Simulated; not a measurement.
# AlSiH2 (doublet): PBE, BLYP, r2SCAN, B97M-V, PBE0, B3LYP, wB97M-V, B2PLYP over vertical spin and charge gaps, def2-QZVPP

How well do these functionals follow the top wave-function level for AlSiH2 (doublet) over vertical spin and charge gaps?

Program: an electronic-structure code, Gaussian basis. Level of theory: def2-QZVPP, all electrons in the functionals, frozen cores in the correlation of double hybrids and RPA. These are calculated values, not measurements.

The runs, in order: PBE, BLYP, r2SCAN, B97M-V, PBE0, B3LYP, wB97M-V, B2PLYP, at charge 0, doublet; charge 0, quartet; charge 1, singlet; charge 1, triplet.

2 further runs of the same task are left out: 2 set aside as unsound or not needed.

## 1. The system

The geometry is a PBE0/def2-TZVP stationary point (not a proven minimum).

4 atoms, charge 0, spin multiplicity 2.

Atoms are counted from 1 here; the program's logs count them from 0.

Bond lengths: Si1–Al2 2.509 Å, Si1–H3 1.501 Å, Si1–H4 1.501 Å. Angles: Al2–Si1–H3 121.8°, Al2–Si1–H4 121.8°, H3–Si1–H4 104.9°.

No dispersion term is added; B97M-V, wB97M-V hold VV10 nonlocal correlation. B3LYP takes the VWN-RPA correlation.

The geometry shown and the zero of energy belong to the point charge 0, doublet. The yardstick, UCCSD(T), and other wave-function levels (R restricted, U unrestricted, valence and pair active spaces) come from earlier runs.

## 2. PBE, charge 0, doublet

Contents of in.yaml:

```yaml
crystal:
  periodic: [false, false, false]
  atoms:
    - {symbol: Si, position_ang: [-0.056321, 0.000000, 1.156776]}
    - {symbol: Al, position_ang: [0.030473, 0.000000, -1.350744]}
    - {symbol: H, position_ang: [0.376805, -1.189387, 1.962674]}
    - {symbol: H, position_ang: [0.376805, 1.189387, 1.962674]}
basis:
  gaussian: {orbitals: "def2-QZVPP.json"}
magnetization: {spin_polarized: true, initial_magnetization: 1}
hamiltonian: {xc: {name: PBE}}
output: {orbitals: {seedname: orbitals}}
```

On the command line:

```sh
dft run in.yaml --threads 1 --pin off --events-out ev --progress --plain --max-ram 2393MiB
```

Log (excerpt; [...] marks lines left out):

```text
Functional definition: PBE
  name "PBE"
  cite "Perdew, Burke & Ernzerhof, Phys. Rev. Lett. 77, 3865 (1996) doi:10.1103/PhysRevLett.77.3865"
  parent pbe
[...]
831 factors; their error is unknown
[...]
mean field -14497.89603131 eV, -532.7878521238 hartree, gradient 4.1e-5 eV, S^2 0.770313; 5 other end points of the search recorded, 0 dependent functions left out
reference -14497.89607681 eV, -532.7878537957 hartree; 15, 14 occupied and 185, 186 virtual orbitals, 831 factors
Total energy: -14497.89607681 eV, -532.7878537957 hartree
```

Run time: 20 s. Hardware: 1 thread of Arm Neoverse V1, shared host; peak memory 0.38 GiB.

From the report: ⟨S²⟩ of the determinant 0.770 (pure doublet: 0.75).

## 3. PBE, charge 0, quartet

Changes to in.yaml since step 2:

```diff
@@ -9,3 +9,3 @@
   gaussian: {orbitals: "def2-QZVPP.json"}
-magnetization: {spin_polarized: true, initial_magnetization: 1}
+magnetization: {spin_polarized: true, initial_magnetization: 3}
 hamiltonian: {xc: {name: PBE}}
```

The command is unchanged.

Log (excerpt; [...] marks lines left out):

```text
Functional definition: PBE
  name "PBE"
  cite "Perdew, Burke & Ernzerhof, Phys. Rev. Lett. 77, 3865 (1996) doi:10.1103/PhysRevLett.77.3865"
  parent pbe
[...]
831 factors; their error is unknown
[...]
mean field -14496.36807205 eV, -532.7317006568 hartree, gradient 3.1e-5 eV, S^2 3.754648; 4 other end points of the search recorded, 0 dependent functions left out
reference -14496.36812323 eV, -532.7317025374 hartree; 16, 13 occupied and 184, 187 virtual orbitals, 831 factors
Total energy: -14496.36812323 eV, -532.7317025374 hartree
```

Run time: 15 s. Hardware: 1 thread of Arm Neoverse V1, shared host; peak memory 0.39 GiB.

From the report: ⟨S²⟩ of the determinant 3.755 (pure quartet: 3.75).

From charge 0, doublet: +147.4 kJ/mol.

## 4. PBE, charge 1, singlet

Changes to in.yaml since step 3:

```diff
@@ -9,3 +9,4 @@
   gaussian: {orbitals: "def2-QZVPP.json"}
-magnetization: {spin_polarized: true, initial_magnetization: 3}
+total_charge: 1
+magnetization: {spin_polarized: true, initial_magnetization: 0}
 hamiltonian: {xc: {name: PBE}}
```

Same command.

Log (excerpt; [...] marks lines left out):

```text
Functional definition: PBE
  name "PBE"
  cite "Perdew, Burke & Ernzerhof, Phys. Rev. Lett. 77, 3865 (1996) doi:10.1103/PhysRevLett.77.3865"
  parent pbe
[...]
831 factors; their error is unknown
[...]
mean field -14490.43638935 eV, -532.5137153380 hartree, gradient 3.1e-5 eV, S^2 0.397742; 7 other end points of the search recorded, 0 dependent functions left out
reference -14490.43643717 eV, -532.5137170955 hartree; 14, 14 occupied and 186, 186 virtual orbitals, 831 factors
Total energy: -14490.43643717 eV, -532.5137170955 hartree
```

It took 31 s on 1 thread of Arm Neoverse V1, shared host; peak memory 0.45 GiB.

From the report: ⟨S²⟩ of the determinant 0.398 (pure singlet: 0.00).

From charge 0, doublet: +719.7 kJ/mol.

## 5. PBE, charge 1, triplet

Changes to in.yaml since step 4:

```diff
@@ -10,3 +10,3 @@
 total_charge: 1
-magnetization: {spin_polarized: true, initial_magnetization: 0}
+magnetization: {spin_polarized: true, initial_magnetization: 2}
 hamiltonian: {xc: {name: PBE}}
```

Launched as before.

Log (excerpt; [...] marks lines left out):

```text
Functional definition: PBE
  name "PBE"
  cite "Perdew, Burke & Ernzerhof, Phys. Rev. Lett. 77, 3865 (1996) doi:10.1103/PhysRevLett.77.3865"
  parent pbe
[...]
831 factors; their error is unknown
[...]
mean field -14490.09284632 eV, -532.5010903645 hartree, gradient 1.4e-5 eV, S^2 2.006459; 3 other end points of the search recorded, 0 dependent functions left out
reference -14490.09289827 eV, -532.5010922737 hartree; 15, 13 occupied and 185, 187 virtual orbitals, 831 factors
Total energy: -14490.09289827 eV, -532.5010922737 hartree
```

Wall time 13 s (1 thread of Arm Neoverse V1, shared host); peak memory 0.38 GiB.

From the report: ⟨S²⟩ of the determinant 2.006 (pure triplet: 2.00).

From charge 0, doublet: +752.9 kJ/mol.

## 6. BLYP, charge 0, doublet

Changes to in.yaml since step 5:

```diff
@@ -9,5 +9,3 @@
   gaussian: {orbitals: "def2-QZVPP.json"}
-total_charge: 1
-magnetization: {spin_polarized: true, initial_magnetization: 2}
-hamiltonian: {xc: {name: PBE}}
-output: {orbitals: {seedname: orbitals}}
+magnetization: {spin_polarized: true, initial_magnetization: 1}
+hamiltonian: {xc: {name: BLYP}}
```

Launched as before.

Log (excerpt; [...] marks lines left out):

```text
Functional definition: BLYP
  name "BLYP"
  cite "Becke, Phys. Rev. A 38, 3098 (1988) doi:10.1103/PhysRevA.38.3098"
  cite "Lee, Yang & Parr, Phys. Rev. B 37, 785 (1988) doi:10.1103/PhysRevB.37.785"
[...]
831 factors; their error is unknown
[...]
mean field -14505.89216645 eV, -533.0817046701 hartree, gradient 5.4e-5 eV, S^2 0.762155; 5 other end points of the search recorded, 0 dependent functions left out
reference -14505.89247554 eV, -533.0817160290 hartree; 15, 14 occupied and 185, 186 virtual orbitals, 831 factors
Total energy: -14505.89247554 eV, -533.0817160290 hartree
```

Run time: 21 s. Hardware: 1 thread of Arm Neoverse V1, shared host; peak memory 0.39 GiB.

From the report: ⟨S²⟩ of the determinant 0.762 (pure doublet: 0.75).

## 7. BLYP, charge 0, quartet

Changes to in.yaml since step 6:

```diff
@@ -9,3 +9,3 @@
   gaussian: {orbitals: "def2-QZVPP.json"}
-magnetization: {spin_polarized: true, initial_magnetization: 1}
+magnetization: {spin_polarized: true, initial_magnetization: 3}
 hamiltonian: {xc: {name: BLYP}}
```

The command is unchanged.

Log (excerpt; [...] marks lines left out):

```text
Functional definition: BLYP
  name "BLYP"
  cite "Becke, Phys. Rev. A 38, 3098 (1988) doi:10.1103/PhysRevA.38.3098"
  cite "Lee, Yang & Parr, Phys. Rev. B 37, 785 (1988) doi:10.1103/PhysRevB.37.785"
[...]
831 factors; their error is unknown
[...]
mean field -14504.13309005 eV, -533.0170598049 hartree, gradient 1.1e-5 eV, S^2 3.753450; 4 other end points of the search recorded, 0 dependent functions left out
reference -14504.13340031 eV, -533.0170712065 hartree; 16, 13 occupied and 184, 187 virtual orbitals, 831 factors
Total energy: -14504.13340031 eV, -533.0170712065 hartree
```

Run time: 14 s. Hardware: 1 thread of Arm Neoverse V1, shared host; peak memory 0.39 GiB.

From the report: ⟨S²⟩ of the determinant 3.753 (pure quartet: 3.75).

From charge 0, doublet: +169.7 kJ/mol.

## 8. BLYP, charge 1, singlet

Changes to in.yaml since step 7:

```diff
@@ -9,3 +9,4 @@
   gaussian: {orbitals: "def2-QZVPP.json"}
-magnetization: {spin_polarized: true, initial_magnetization: 3}
+total_charge: 1
+magnetization: {spin_polarized: true, initial_magnetization: 0}
 hamiltonian: {xc: {name: BLYP}}
```

Launched as before.

Log (excerpt; [...] marks lines left out):

```text
Functional definition: BLYP
  name "BLYP"
  cite "Becke, Phys. Rev. A 38, 3098 (1988) doi:10.1103/PhysRevA.38.3098"
  cite "Lee, Yang & Parr, Phys. Rev. B 37, 785 (1988) doi:10.1103/PhysRevB.37.785"
[...]
831 factors; their error is unknown
[...]
mean field -14498.65620769 eV, -532.8157880906 hartree, gradient 1.1e-5 eV, S^2 0.189940; 6 other end points of the search recorded, 0 dependent functions left out
reference -14498.65652489 eV, -532.8157997473 hartree; 14, 14 occupied and 186, 186 virtual orbitals, 831 factors
Total energy: -14498.65652489 eV, -532.8157997473 hartree
```

Run time: 41 s. Hardware: 1 thread of Arm Neoverse V1, shared host; peak memory 0.46 GiB.

From the report: ⟨S²⟩ of the determinant 0.190 (pure singlet: 0.00).

From charge 0, doublet: +698.2 kJ/mol.

## 9. BLYP, charge 1, triplet

Changes to in.yaml since step 8:

```diff
@@ -10,3 +10,3 @@
 total_charge: 1
-magnetization: {spin_polarized: true, initial_magnetization: 0}
+magnetization: {spin_polarized: true, initial_magnetization: 2}
 hamiltonian: {xc: {name: BLYP}}
```

Same command.

Log (excerpt; [...] marks lines left out):

```text
Functional definition: BLYP
  name "BLYP"
  cite "Becke, Phys. Rev. A 38, 3098 (1988) doi:10.1103/PhysRevA.38.3098"
  cite "Lee, Yang & Parr, Phys. Rev. B 37, 785 (1988) doi:10.1103/PhysRevB.37.785"
[...]
831 factors; their error is unknown
[...]
mean field -14498.15002280 eV, -532.7971861387 hartree, gradient 4.3e-5 eV, S^2 2.004585; 3 other end points of the search recorded, 0 dependent functions left out
reference -14498.15034322 eV, -532.7971979141 hartree; 15, 13 occupied and 185, 187 virtual orbitals, 831 factors
Total energy: -14498.15034322 eV, -532.7971979141 hartree
```

It took 15 s on 1 thread of Arm Neoverse V1, shared host; peak memory 0.38 GiB.

From the report: ⟨S²⟩ of the determinant 2.005 (pure triplet: 2.00).

From charge 0, doublet: +747.0 kJ/mol.

## 10. r2SCAN, charge 0, doublet

Changes to in.yaml since step 9:

```diff
@@ -9,4 +9,3 @@
   gaussian: {orbitals: "def2-QZVPP.json"}
-total_charge: 1
-magnetization: {spin_polarized: true, initial_magnetization: 2}
-hamiltonian: {xc: {name: BLYP}}
+magnetization: {spin_polarized: true, initial_magnetization: 1}
+hamiltonian: {xc: {name: r2SCAN}}
```

The command is unchanged.

Log (excerpt; [...] marks lines left out):

```text
Functional definition: r2SCAN
  name "r2SCAN"
  cite "Furness, Kaplan, Ning, Perdew & Sun, J. Phys. Chem. Lett. 11, 8208 (2020) doi:10.1021/acs.jpclett.0c02405"
  cite "Furness, Kaplan, Ning, Perdew & Sun, J. Phys. Chem. Lett. 11, 9248 (2020) doi:10.1021/acs.jpclett.0c03077"
  parent r2scan
[...]
831 factors; their error is unknown
[...]
mean field -14504.04714553 eV, -533.0139014020 hartree, gradient 1.9e-5 eV, S^2 0.811324; 4 other end points of the search recorded, 0 dependent functions left out
reference -14504.04716760 eV, -533.0139022129 hartree; 15, 14 occupied and 185, 186 virtual orbitals, 831 factors
Total energy: -14504.04716760 eV, -533.0139022129 hartree
```

Run time: 44 s. Hardware: 1 thread of Arm Neoverse V1, shared host; peak memory 0.44 GiB.

From the report: ⟨S²⟩ of the determinant 0.811 (pure doublet: 0.75).

## 11. r2SCAN, charge 0, quartet

Changes to in.yaml since step 10:

```diff
@@ -9,3 +9,3 @@
   gaussian: {orbitals: "def2-QZVPP.json"}
-magnetization: {spin_polarized: true, initial_magnetization: 1}
+magnetization: {spin_polarized: true, initial_magnetization: 3}
 hamiltonian: {xc: {name: r2SCAN}}
```

Same command.

Log (excerpt; [...] marks lines left out):

```text
Functional definition: r2SCAN
  name "r2SCAN"
  cite "Furness, Kaplan, Ning, Perdew & Sun, J. Phys. Chem. Lett. 11, 8208 (2020) doi:10.1021/acs.jpclett.0c02405"
  cite "Furness, Kaplan, Ning, Perdew & Sun, J. Phys. Chem. Lett. 11, 9248 (2020) doi:10.1021/acs.jpclett.0c03077"
  parent r2scan
[...]
831 factors; their error is unknown
[...]
mean field -14502.72013571 eV, -532.9651346905 hartree, gradient 1.4e-5 eV, S^2 3.761007; 4 other end points of the search recorded, 0 dependent functions left out
reference -14502.72016043 eV, -532.9651355991 hartree; 16, 13 occupied and 184, 187 virtual orbitals, 831 factors
Total energy: -14502.72016043 eV, -532.9651355991 hartree
```

Run time: 34 s. Hardware: 1 thread of Arm Neoverse V1, shared host; peak memory 0.43 GiB.

From the report: ⟨S²⟩ of the determinant 3.761 (pure quartet: 3.75).

From charge 0, doublet: +128.0 kJ/mol.

## 12. r2SCAN, charge 1, singlet

Changes to in.yaml since step 11:

```diff
@@ -9,3 +9,4 @@
   gaussian: {orbitals: "def2-QZVPP.json"}
-magnetization: {spin_polarized: true, initial_magnetization: 3}
+total_charge: 1
+magnetization: {spin_polarized: true, initial_magnetization: 0}
 hamiltonian: {xc: {name: r2SCAN}}
```

The command is unchanged.

Log (excerpt; [...] marks lines left out):

```text
Functional definition: r2SCAN
  name "r2SCAN"
  cite "Furness, Kaplan, Ning, Perdew & Sun, J. Phys. Chem. Lett. 11, 8208 (2020) doi:10.1021/acs.jpclett.0c02405"
  cite "Furness, Kaplan, Ning, Perdew & Sun, J. Phys. Chem. Lett. 11, 9248 (2020) doi:10.1021/acs.jpclett.0c03077"
  parent r2scan
[...]
831 factors; their error is unknown
[...]
mean field -14496.54631966 eV, -532.7382511355 hartree, gradient 9.6e-6 eV, S^2 0.655763; 4 other end points of the search recorded, 0 dependent functions left out
reference -14496.54633966 eV, -532.7382518706 hartree; 14, 14 occupied and 186, 186 virtual orbitals, 831 factors
Total energy: -14496.54633966 eV, -532.7382518706 hartree
```

It took 49 s on 1 thread of Arm Neoverse V1, shared host; peak memory 0.44 GiB.

From the report: ⟨S²⟩ of the determinant 0.656 (pure singlet: 0.00). The determinant is far from a pure spin state, so its energy mixes those of several spin states (harmless only where they are near-degenerate, as at dissociation).

From charge 0, doublet: +723.7 kJ/mol.

## 13. r2SCAN, charge 1, triplet

Changes to in.yaml since step 12:

```diff
@@ -10,3 +10,3 @@
 total_charge: 1
-magnetization: {spin_polarized: true, initial_magnetization: 0}
+magnetization: {spin_polarized: true, initial_magnetization: 2}
 hamiltonian: {xc: {name: r2SCAN}}
```

Launched as before.

Log (excerpt; [...] marks lines left out):

```text
Functional definition: r2SCAN
  name "r2SCAN"
  cite "Furness, Kaplan, Ning, Perdew & Sun, J. Phys. Chem. Lett. 11, 8208 (2020) doi:10.1021/acs.jpclett.0c02405"
  cite "Furness, Kaplan, Ning, Perdew & Sun, J. Phys. Chem. Lett. 11, 9248 (2020) doi:10.1021/acs.jpclett.0c03077"
  parent r2scan
[...]
831 factors; their error is unknown
[...]
mean field -14496.33133782 eV, -532.7303506984 hartree, gradient 2.6e-5 eV, S^2 2.015914; 0 other end points of the search recorded, 0 dependent functions left out
reference -14496.33135794 eV, -532.7303514381 hartree; 15, 13 occupied and 185, 187 virtual orbitals, 831 factors
Total energy: -14496.33135794 eV, -532.7303514381 hartree
```

Run time: 17 s. Hardware: 1 thread of Arm Neoverse V1, shared host; peak memory 0.4 GiB.

From the report: ⟨S²⟩ of the determinant 2.016 (pure triplet: 2.00).

From charge 0, doublet: +744.5 kJ/mol.

(Part 1 of 3 ends here.)
